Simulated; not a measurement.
**Energy ranking of ScF3 structures**

Level of theory: DFT PBE, scalar-relativistic, plane waves, PAW.

All energies are static (0 K, no zero-point motion). Larger cells and other orderings weren't all tried, so the list isn't exhaustive. Weakly bound directions are ill-defined at this level, which has no dispersion term (ScF3 P-6m2). No run is spin-polarised.

```csv
#,started from,space group,atoms,V (Å³/atom),ΔE (meV/atom),gap on mesh (eV),rattle test
1,database cell,Pm-3m (No. 221),4,16.8,0,6.15,-
2,a rattled cell,P-3m1 (No. 164),4,12.4,152,5.56,-
3,sites of a reported LaBr3 cell,P6_3/m (No. 176),8,11.4,156,5.98,-
4,anti-Li3N type,P6/mmm (No. 191),4,13.0,191,4.92,falls lower
5,a random cell,P-6m2 (No. 187),4,25.6,265,5.76,-
```

The lowest structure: Space group Pm-3m (No. 221), cubic, a = 4.063 Å. Sc is coordinated by 6 F at 2.03 Å; around F lie 2 Sc at 2.03 Å. Its energy against the elements is -3.968 eV/atom. The zero of energy is the lowest elemental structures computed at the same level (F₂ as a molecule); no fitted shifts are applied.

```cif
data_structure
_symmetry_space_group_name_H-M 'Pm-3m'
_symmetry_Int_Tables_number 221
_cell_length_a 4.0628
_cell_length_b 4.0628
_cell_length_c 4.0628
_cell_angle_alpha 90.000
_cell_angle_beta 90.000
_cell_angle_gamma 90.000
_cell_volume 67.06
loop_
_atom_site_label
_atom_site_type_symbol
_atom_site_symmetry_multiplicity
_atom_site_Wyckoff_symbol
_atom_site_fract_x
_atom_site_fract_y
_atom_site_fract_z
_atom_site_occupancy
Sc1 Sc 1 a 0.00000 0.00000 0.00000 1
F1 F 3 d 0.50000 0.00000 0.00000 1
```

The second: Space group P-3m1 (No. 164), trigonal, a = 3.750 Å, c = 4.065 Å. Around Sc lie 2 F at 2.03 Å and 6 F at 2.21 Å; F on Wyckoff site a (1 atom of the primitive cell) is coordinated by 2 Sc at 2.03 Å; F on Wyckoff site d (2 atoms of the primitive cell) has 3 Sc at 2.21 Å, 3 F at 2.34 Å and 3 F at 2.68 Å.

Timing: 14 of the runs behind this (inputs of 2 to 8 atoms) took 3.8 to 97 s of wall time each (median 10 s), on 1 to 4 threads of various Arm Neoverse and Intel Xeon processors (where recorded). Of these: PBE cell relaxation (11 runs, 2 to 8 atoms), 6.1 to 97 s each on 1 to 4 threads; PBE relaxation (2 atoms), 25 s on one thread. Launch command of the longest: `dft run input.yaml --threads 1 --pin off --max-ram 2560MiB --backend cpu --events-out ev --progress --plain --runs-dir out`. This isn't a like-for-like benchmark. Some hosts were shared with other jobs. The program was a development build.
